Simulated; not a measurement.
IrO$_{2}$ (rutile): measured values beside static-lattice DFT from the program (plane waves, PAW), each functional on its own relaxed cell.

Basis and source of the measured values:
- a, c: room temperature; as given in Zenji Hiroi, Progress in Solid State Chemistry (2015), arXiv:1503.02262
- ΔH_f: room temperature; 298 K; sources disagree; as given in arXiv:1811.08952

```
quantity        measured  r²SCAN
--------------  --------  ------
a (Å)              4.505     ___
c (Å)              3.159     ___
ΔH_f (eV/atom)     -0.84     ___
```

Q: Some entries are withheld; supply them.

A: 
- a (Å), r²SCAN: 4.487
- c (Å), r²SCAN: 3.162
- ΔH_f (eV/atom), r²SCAN: -0.92

Where the basis is not the static lattice, differences also hold thermal and zero-point effects, which the calculations leave out.

The cell was relaxed under the symmetry of its start. Named crystals with no word on spin ran without spin polarisation. Scalar-relativistic: spin–orbit coupling is off unless named, which matters more the heavier the elements.

Potentials: the earlier of the program's two PAW sets. The files were generated under PBE; for other functionals the program regenerates the frozen cores, and for LDA and PBEsol the local potential too.

The program is a plane-wave DFT code.

Formation energies count from the lowest solids of the elements computed at the same level, not from gases.
